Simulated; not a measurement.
PtS in space group P4_2/mmc (No. 131; Pt on 2c, S on 2e) is relaxed with the unnamed program at the HSE06 level (PAW). What lattice parameters of the conventional cell result?

a = 3.509 Å, c = 6.057 Å.

Is it a metal or does it have a gap at this level?

A gap of 1.82 eV, direct.

Measured, for comparison: gap (eV) 0.80 [room temperature; as given in M. J. van Setten, M. Giantomassi, X. Gonze et al., Physical review. B. (2017), arXiv:1709.07349] against 1.82 (no spin–orbit coupling). The calculation is for a static lattice.

A made-up cell: these elements were put on the sites of a structure type; the Crystallography Open Database files this formula in space group No. 131, but the cells were not matched. Whether it is the stable phase at ambient conditions was not checked. The cell was relaxed with HSE06 under the symmetry of its start; its stability against distortions is not shown here. No spin polarisation was allowed. The hybrid was solved on a coarse mesh, the path and, where they were found, the r²SCAN edge points; its band edges are the extreme levels among these. Scalar-relativistic: spin–orbit coupling is off unless named, which matters more the heavier the elements.

Potentials: the later of the program's two PAW sets.
